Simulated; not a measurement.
According to DFT-PBE with PAW potentials, Mo in the bcc (W type) structure (Im-3m) relaxes to a = 3.160 Å.

Electronic character: metallic (no gap). Gap from PBE with spin–orbit coupling: none (metallic).

An equation-of-state fit gives a bulk modulus of 260 GPa.

Measured, for comparison: a (Å) 3.141 [static lattice; 0 K; as given in Daniel Mejia-Rodriguez, S. B. Trickey, Physical review. B. (2018), arXiv:1807.09216] against 3.160; B₀ (GPa) 265 [static lattice; 0 K; as given in Vázquez-Parga, Fernández-Martínez, Viñes, J. Chem. Theory Comput. (2023), doi:10.1021/acs.jctc.3c00612] against 260. The calculation is for a static lattice.

The PBE relaxation kept the symmetry of its start. No spin polarisation was allowed. Scalar-relativistic: spin–orbit coupling is off unless named, which matters more the heavier the elements.

Potentials: the earlier of the program's two PAW sets.
